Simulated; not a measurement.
# How well does each level of theory give the band gap of rock-salt BaO?

Reference value: 4.4 eV (measured, temperature not stated, no zero-point or thermal correction; as tabulated in Abedi et al. (2022), arXiv:2211.14644).

```tsv
level (code)	value (eV)	cell (Å³/atom)
LDA+SOC	1.86 (direct)	21.25
BLYP	2.18	21.25
PBEsol+SOC	1.89 (direct)	21.25
RPBE	2.16	21.25
PBE-D3(BJ)	2.02	21.13
PBE-D4	2.03	21.19
rVV10	1.97	21.65
B3LYP (VWN-RPA form)	___	21.25
HSE06+SOC	___	21.25
PBE0	___	21.25
Hartree–Fock	10.66	21.25
G0W0@PBE+SOC	___	21.25
```

Problem. Fill in the missing entries.

Solution. 
- B3LYP (VWN-RPA form), value (eV): 3.77
- HSE06+SOC, value (eV): 3.27 (direct)
- PBE0, value (eV): 4.05
- G0W0@PBE+SOC, value (eV): 3.59

Differences against the reference: LDA+SOC -2.54 eV, BLYP -2.22 eV, PBEsol+SOC -2.51 eV, RPBE -2.24 eV, PBE-D3(BJ) -2.38 eV, PBE-D4 -2.37 eV, rVV10 -2.43 eV, B3LYP (VWN-RPA form) -0.63 eV, HSE06+SOC -1.13 eV, PBE0 -0.35 eV, Hartree–Fock +6.26 eV, G0W0@PBE+SOC -0.81 eV.

Nearest, and too close to rank with a margin of 0.31 eV (twice that across the reference) picked here for doubts on the reference and the settings, and for temperature and zero-point motion: PBE0 (-0.35 eV), B3LYP (VWN-RPA form) (-0.63 eV). Hartree–Fock (+6.26 eV) misses by most. Within 1 eV: B3LYP (VWN-RPA form), PBE0, G0W0@PBE+SOC. Of the levels shown, the hybrids PBE0 and B3LYP (VWN-RPA form) come nearest here; Hartree–Fock is far too high.

Density-functional values are differences of (generalised) Kohn–Sham levels of a static lattice; semilocal ones lie below quasiparticle gaps as a rule. Measured values hold zero-point and thermal shifts unless a correction is named. Spin–orbit coupling is included only where a level's name says +SOC; with heavier elements it mostly lowers gaps and can invert bands. PBE-D3(BJ), PBE-D4, rVV10: the gap is read on the k mesh or supercell of the run alone and can be too large. Values are at the measured cell; PBE-D3(BJ) at the level's own relaxed cell; PBE-D4 at the level's own relaxed cell; rVV10 at the level's own equilibrium cell. Cutoffs and k meshes differ between the levels. The program's density-functional and Hartree–Fock values are scalar-relativistic unless marked +SOC, with PAW data made under PBE.

Differences are worked out from the printed values.
